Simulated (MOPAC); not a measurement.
# C4H8O2 (2-methyl-1,3-dioxolane) at PM6-D3

Aim: the adiabatic ionisation energy of C4H8O2 (2-methyl-1,3-dioxolane) at PM6-D3, from 2 runs. 

The results are computed with MOPAC 23.2.5.

8 further runs of the same task are left out: 8 set aside as unsound or not needed.

**What was measured.**

From CRC Handbook of Chemistry and Physics, for the gas at 298.15 K: heat of formation -84.1 kcal/mol.

How close the calculation comes is told below.

## Step 1: The system as given

The species is C4H8O2 (14 atoms), meant as a singlet with charge 0. SMILES: `CC1OCCO1`. All atoms were displaced at random from a relaxed shape. The run starts from this shape.

Bond lengths: C1–C2 1.512 Å, C2–O3 1.406 Å, O3–C4 1.414 Å, C4–C5 1.534 Å, C2–O6 1.387 Å, C5–O6 1.410 Å, C1–H7 1.100 Å, C1–H8 1.093 Å, C1–H9 1.106 Å, C2–H10 1.111 Å, C4–H11 1.065 Å, C4–H12 1.088 Å, C5–H13 1.094 Å, C5–H14 1.095 Å. Some angles: C1–C2–O3 109.5°, C1–C2–O6 110.5°, O3–C2–O6 107.6°, C2–O3–C4 103.5°, O3–C4–C5 102.2°, C4–C5–O6 105.1°, C2–O6–C5 106.7°, C1–C2–H10 110.5°, O3–C2–H10 108.0°, O6–C2–H10 110.7°.

## Step 2: A geometry optimisation at PM6-D3

Input file c4h8o2.mop:

```
PM6-D3 PRECISE GNORM=0.02 DISP MULLIK CYCLES=300 AUX(PRECISION=6) T=10M THREADS=1
2-methyl-1,3-dioxolane, PM6-D3
CC1OCCO1
C 0.001746 1 -1.506708 1 -1.380255 1
C -0.300576 1 -0.639409 1 -0.179656 1
O 0.880044 1 -0.423645 1 0.553019 1
C 0.591715 1 0.735323 1 1.309686 1
C -0.287678 1 1.541491 1 0.345908 1
O -0.775636 1 0.599905 1 -0.582534 1
H 0.358017 1 -2.495807 1 -1.056944 1
H 0.746582 1 -1.023871 1 -2.018545 1
H -0.926295 1 -1.676343 1 -1.956593 1
H -1.031971 1 -1.142526 1 0.488523 1
H 0.065402 1 0.485679 1 2.201846 1
H 1.513604 1 1.257312 1 1.557173 1
H 0.251807 1 2.321350 1 -0.198689 1
H -1.114886 1 2.035926 1 0.866376 1
```

On the command line:

```console
mopac c4h8o2.mop
```

c4h8o2.out:

```text
MOPAC v23.2.5
PM6-D3 CALCULATION RESULTS
[...]
 *  GNORM      - EXIT WHEN GRADIENT NORM DROPS BELOW 0.020
[...]
           Empirical Formula: C4 H8 O2  =    14 atoms
      MOLECULAR POINT GROUP   :   C1
[...]
 CYCLE:     1 TIME:   0.016 TIME LEFT: 10.00M  GRAD.:   123.594 HEAT: -86.97389
[...]
 CYCLE:    60 TIME:   0.000 TIME LEFT:  9.99M  GRAD.:     0.019 HEAT: -96.82709
[...]
     SCF FIELD WAS ACHIEVED
[...]
                              SUM =        -96.82709 KCAL/MOL = FINAL HEAT OF FORMATION
          TOTAL ENERGY            =      -1181.99346 EV
          ELECTRONIC ENERGY       =      -4647.53850 EV
          CORE-CORE REPULSION     =       3465.54504 EV
          COSMO AREA              =        122.90 SQUARE ANGSTROMS
          COSMO VOLUME            =        112.23 CUBIC ANGSTROMS
          GRADIENT NORM           =          0.01913          =       0.00511 PER ATOM
          IONIZATION POTENTIAL    =         10.045253 EV
          HOMO LUMO ENERGIES (EV) =        -10.045  1.652
          NO. OF FILLED LEVELS    =         18
          MOLECULAR WEIGHT        =         88.1060         POINT GROUP:  Cs
[...]
                             CARTESIAN COORDINATES
   1    C        0.257808012    -1.207812716    -1.375397351
   2    C       -0.501673475    -0.793061293    -0.129725298
   3    O        0.390876854    -0.642598580     0.991296510
   4    C        0.793849743     0.745156984     1.082607934
   5    C       -0.215505202     1.512537296     0.211803174
   6    O       -1.112171420     0.500138861    -0.305495174
   7    H        0.754168650    -2.174717268    -1.229258433
   8    H        1.034103077    -0.477676058    -1.633194581
   9    H       -0.415141942    -1.287583828    -2.237593561
  10    H       -1.303344821    -1.482850856     0.191575558
  11    H        0.739389819     0.980824213     2.157498645
  12    H        1.831751963     0.813520590     0.721075221
  13    H        0.241899841     2.022294716    -0.650493831
[...]
              NET ATOMIC CHARGES AND DIPOLE CONTRIBUTIONS
  ATOM NO.   TYPE          CHARGE      No. of ELECS.   s-Pop       p-Pop
    1          C          -0.587006        4.5870     1.09984     3.48717
    2          C           0.425731        3.5743     1.10606     2.46821
    3          O          -0.482953        6.4830     1.86134     4.62161
    4          C          -0.047581        4.0476     1.11532     2.93226
    5          C          -0.047588        4.0476     1.11533     2.93226
    6          O          -0.482951        6.4830     1.86134     4.62162
    7          H           0.178219        0.8218     0.82178
    8          H           0.176140        0.8239     0.82386
    9          H           0.178199        0.8218     0.82180
   10          H           0.131781        0.8682     0.86822
   11          H           0.146975        0.8530     0.85303
   12          H           0.132030        0.8680     0.86797
[...]
 DIPOLE           X         Y         Z       TOTAL
 POINT-CHG.     1.353     1.337    -0.390     1.942
 HYBRID         0.023    -0.154    -0.162     0.224
 SUM            1.376     1.184    -0.552     1.897
[...]
 * JOB ENDED NORMALLY *
[...]
```

It took 0.36 s on 1 thread of Arm Neoverse N1, shared host.

Step by step:

```
step  energy from the first frame kept (eV)  largest force (eV/Å)
   0                                 0.0000                3.4747
   3                                -0.2459                1.4156
   6                                -0.2967                0.2354
   9                                -0.3080                0.1617
  12                                -0.3267                0.3040
  15                                -0.3514                0.2164
  18                                -0.3619                0.1212
  21                                -0.3685                0.1114
  24                                -0.3747                0.0722
  27                                -0.3806                0.1109
  30                                -0.3927                0.3110
  33                                -0.4108                0.1449
  36                                -0.4175                0.0882
  39                                -0.4192                0.0245
  42                                -0.4199                0.0344
  45                                -0.4223                0.0950
  48                                -0.4259                0.0589
  51                                -0.4272                0.0096
  54                                -0.4273                0.0034
  57                                -0.4273                0.0012
  59                                -0.4273                0.0004
```

After the run. Bond lengths: C1–C2 1.517 Å, C2–O3 1.441 Å, O3–C4 1.448 Å, C4–C5 1.538 Å, C2–O6 1.441 Å, C5–O6 1.448 Å, C1–H7 1.097 Å, C1–H8 1.096 Å, C1–H9 1.097 Å, C2–H10 1.105 Å, C4–H11 1.102 Å, C4–H12 1.101 Å, C5–H13 1.101 Å, C5–H14 1.102 Å. Some angles: C1–C2–O3 110.9°, C1–C2–O6 110.9°, O3–C2–O6 105.3°, C2–O3–C4 108.8°, O3–C4–C5 105.1°, C4–C5–O6 105.1°, C2–O6–C5 108.8°, C1–C2–H10 115.5°, O3–C2–H10 106.8°, O6–C2–H10 106.8°.

## Step 3: The doublet cation: a geometry optimisation at PM6-D3

Input file calc.mop:

```
GNORM=0.05 UHF CHARGE=1 DISP CYCLES=300 PM6-D3 THREADS=1 AUX(PRECISION=6)
PM6-D3 optimise

C      0.257808 1    -1.207813 1    -1.375397 1
C     -0.501673 1    -0.793061 1    -0.129725 1
O      0.390877 1    -0.642599 1     0.991297 1
C      0.793850 1     0.745157 1     1.082608 1
C     -0.215505 1     1.512537 1     0.211803 1
O     -1.112171 1     0.500139 1    -0.305495 1
H      0.754169 1    -2.174717 1    -1.229258 1
H      1.034103 1    -0.477676 1    -1.633195 1
H     -0.415142 1    -1.287584 1    -2.237594 1
H     -1.303345 1    -1.482851 1     0.191576 1
H      0.739390 1     0.980824 1     2.157499 1
H      1.831752 1     0.813521 1     0.721075 1
H      0.241900 1     2.022295 1    -0.650494 1
H     -0.867461 1     2.202370 1     0.771260 1
```

On the command line:

```console
mopac calc.mop
```

calc.out, shortened:

```text
MOPAC v23.2.5
PM6-D3 CALCULATION RESULTS
[...]
 *  GNORM      - EXIT WHEN GRADIENT NORM DROPS BELOW 0.050
[...]
           Empirical Formula: C4 H8 O2  =    14 atoms
      MOLECULAR POINT GROUP   :   Cs
[...]
 CYCLE:     1 TIME:   0.016 TIME LEFT:  2.00D  GRAD.:    70.319 HEAT:  124.5846
[...]
 CYCLE:   105 TIME:   0.008 TIME LEFT:  2.00D  GRAD.:     0.095 HEAT:  119.5363
[...]
     SCF FIELD WAS ACHIEVED
[...]
                              SUM =        119.53631 KCAL/MOL = FINAL HEAT OF FORMATION
          TOTAL ENERGY            =      -1172.61145 EV
          ELECTRONIC ENERGY       =      -4632.43296 EV
          CORE-CORE REPULSION     =       3459.82150 EV
          COSMO AREA              =        122.26 SQUARE ANGSTROMS
          COSMO VOLUME            =        111.26 CUBIC ANGSTROMS
          GRADIENT NORM           =          0.09497          =       0.02538 PER ATOM
          IONIZATION POTENTIAL    =         15.824958 EV
          ALPHA SOMO LUMO (EV)    =        -15.865 -5.359
          BETA  SOMO LUMO (EV)    =        -15.825 -8.484
          NO. OF ALPHA ELECTRONS  =         18
          NO. OF BETA  ELECTRONS  =         17
          MOLECULAR WEIGHT        =         88.1060         POINT GROUP:  C1
[...]
                             CARTESIAN COORDINATES
[...]
              NET ATOMIC CHARGES AND DIPOLE CONTRIBUTIONS
  ATOM NO.   TYPE          CHARGE      No. of ELECS.   s-Pop       p-Pop
    1          C          -0.586987        4.5870     1.09993     3.48706
    2          C           0.299787        3.7002     1.15339     2.54682
    3          O           0.115504        5.8845     1.90397     3.98052
    4          C          -0.223005        4.2230     1.14845     3.07456
    5          C          -0.037883        4.0379     1.12760     2.91028
    6          O          -0.350417        6.3504     1.85586     4.49456
    7          H           0.220205        0.7798     0.77979
    8          H           0.206524        0.7935     0.79348
    9          H           0.243146        0.7569     0.75685
   10          H           0.208445        0.7916     0.79156
   11          H           0.263726        0.7363     0.73627
   12          H           0.254166        0.7458     0.74583
[...]
                    (S**2)  =    0.774755
[...]
 * JOB ENDED NORMALLY *
[...]
```

Wall time 0.66 s (1 thread of Arm Neoverse N1, shared host).

Step by step:

```
step  energy from the first frame kept (eV)  largest force (eV/Å)
   0                                 0.0000                1.9320
   5                                -0.1719                0.3866
  10                                -0.1944                0.2134
  15                                -0.2054                0.0822
  20                                -0.2124                0.1049
  25                                -0.2175                0.0495
  30                                -0.2185                0.0078
  35                                -0.2186                0.0185
  40                                -0.2187                0.0096
  45                                -0.2188                0.0032
  50                                -0.2188                0.0093
  55                                -0.2188                0.0081
  60                                -0.2188                0.0063
  65                                -0.2188                0.0039
  70                                -0.2188                0.0134
  75                                -0.2189                0.0046
  80                                -0.2184                0.0787
  85                                -0.2187                0.0492
  90                                -0.2189                0.0049
  95                                -0.2189                0.0019
 100                                -0.2189                0.0043
 104                                -0.2189                0.0031
```

After the run. Bond lengths: C1–C2 1.498 Å, C2–O3 1.541 Å, O3–C4 1.412 Å, C4–C5 1.535 Å, C2–O6 1.396 Å, C5–O6 1.454 Å, C1–H7 1.105 Å, C1–H8 1.100 Å, C1–H9 1.115 Å, C2–H10 1.117 Å, C4–H11 1.132 Å, C4–H12 1.125 Å, C5–H13 1.106 Å, C5–H14 1.112 Å. Some angles: C1–C2–O3 102.3°, C1–C2–O6 118.2°, O3–C2–O6 102.9°, C2–O3–C4 107.7°, O3–C4–C5 107.2°, C4–C5–O6 101.9°, C2–O6–C5 109.8°, C1–C2–H10 117.5°, O3–C2–H10 106.2°, O6–C2–H10 107.8°.

## Step 4: Summary of results

Level: PM6-D3.

```
                                                               quantity           value
                                 run 1, PM6-D3: total energy at the end    -43.43746 Eh
                                           run 1, PM6-D3: dipole moment          1.90 D
                                             run 1, PM6-D3: HOMO energy       -10.04 eV
                                             run 1, PM6-D3: LUMO energy         1.65 eV
                                           run 1, PM6-D3: HOMO–LUMO gap        11.70 eV
                                       run 1, PM6-D3: dispersion energy   -11.93 kJ/mol
                                       run 1, PM6-D3: heat of formation  -96.8 kcal/mol
                                doublet cation: total energy at the end    -43.09268 Eh
                             doublet cation: HOMO energy (over α and β)       -15.82 eV
                             doublet cation: LUMO energy (over α and β)        -8.48 eV
                                      doublet cation: dispersion energy   -11.90 kJ/mol
                                      doublet cation: heat of formation  119.5 kcal/mol
                                                   doublet cation: ⟨S²⟩           0.775
adiabatic ionisation energy (to the doublet cation, no zero-point term)        9.382 eV
```

In words: The adiabatic ionisation energy (to the doublet cation, no zero-point term) is 9.38 eV (216 kcal/mol). The optimisation (run 1, PM6-D3) took 59 steps and changed the energy by -0.427 eV. The measured heat of formation at 298 K is -84.1 kcal/mol (CRC Handbook of Chemistry and Physics); the method is off by -12.7 kcal/mol. The optimisation (doublet cation) took 104 steps and changed the energy by -0.219 eV.
